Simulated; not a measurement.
Given:

Ag$_{2}$O:
```
Ag2O
1.0
    4.81217     0.00000     0.00000
    0.00000     4.81217     0.00000
    0.00000     0.00000     4.81217
Ag O
4 2
Direct
  0.75000   0.75000   0.75000
  0.75000   0.25000   0.25000
  0.25000   0.25000   0.75000
  0.25000   0.75000   0.25000
  0.00000   0.00000   0.00000
  0.50000   0.50000   0.50000
```

This is the PBE-relaxed structure.

Q: All from DFT-PBE with PAW potentials, unless another level is named. Give the Poisson's ratio.

A: 0.49.

Q: Give the elastic constants (relaxed ions, GPa).

A: C11 = 73.1, C12 = 68.5, C44 = 1.4.

Space group Pn-3m. Symmetry was held in the PBE relaxation; of distortions, only those at the zone centre were tested. No spin polarisation was allowed. The measured gap is 1.20 eV (photoconductivity; temperature not stated; as given in Jiangang He, Cesare Franchini, Journal of Physics Condensed Matter (2017), arXiv:1706.08159), which this level misses. As this level gives no gap, shear constants depend on the k-mesh and smearing (Fermi–Dirac, 0.1 eV here).

Potentials: the later of the program's two PAW sets.
